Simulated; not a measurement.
In r²SCAN (plane waves, PAW), CeRh3 in the Cu3Au type structure (Pm-3m) relaxes to a = 4.031 Å. Rh has 12 nearest neighbours from 2.85 Å (cuboctahedral). Its formation energy from the elements is -658 meV/atom, with no fitted shifts.

Electronic character: metallic (no gap).

Measured, for comparison: ΔH_f (eV/atom) -0.57 [room temperature; 298 K; as given in Amanda Wang, Ryan Kingsbury, Matthew McDermott et al., Scientific Reports (2021), doi:10.1038/s41598-021-94550-5] against -0.66. The calculation is for a static lattice.

The workflow started from a Materials Project entry (that database holds measured and hypothetical structures alike); the Crystallography Open Database files this formula in space group No. 221, but the cells were not matched. Whether it is the stable phase at ambient conditions was not checked. The cell was relaxed with r²SCAN under the symmetry of its start; whether a distortion lowers the energy is not shown. No spin polarisation was allowed. The 4f shell is in the valence. No Hubbard U is applied. The references are fcc Ce and fcc Rh, also run without spin polarisation; if a magnetic state of Ce lies lower, the formation energy is less negative than given. Spin–orbit coupling is left out wherever it is not named.

Potentials: the later of the program's two PAW sets.
